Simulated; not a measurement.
Chalcopyrite AgGaS2 was calculated with PBE+SOC (plane waves, PAW).

Settings: plane-wave cutoff 520 eV, 8×8×8 k mesh, Fermi–Dirac smearing 0.01 eV, PAW data made under PBE.

Cell (measured lattice):

```xyz
8
Lattice="-2.8787 2.8787 5.1520 2.8787 -2.8787 5.1520 2.8787 2.8787 -5.1520" Properties=species:S:1:pos:R:3 pbc="T T T"
Ga     0.0000     0.0000     5.1520
Ga     2.8787     0.0000     2.5760
Ag     0.0000     0.0000     0.0000
Ag     0.0000     2.8787     2.5760
S      1.2484     1.4394     6.4400
S      1.4393    -1.2484     3.8640
S      1.6303     1.4393     1.2880
S      1.4393     4.1271    -1.2880
```

Question: Give the computed band gap.

Answer: 
- band gap: 0.99 eV (direct)

Measured, for comparison: band gap 2.73 eV (temperature not stated, no zero-point or thermal correction, direct or pseudo-direct at Γ; as tabulated in Ghosh et al. (2024), arXiv:2401.16805). Computed (rounded) less measured: band gap -1.74 eV.

Note: cell and atoms aren't relaxed at this level (largest force component 0.09 eV/Å, pressure 2.2 GPa).

Static lattice: no zero-point or thermal effects.
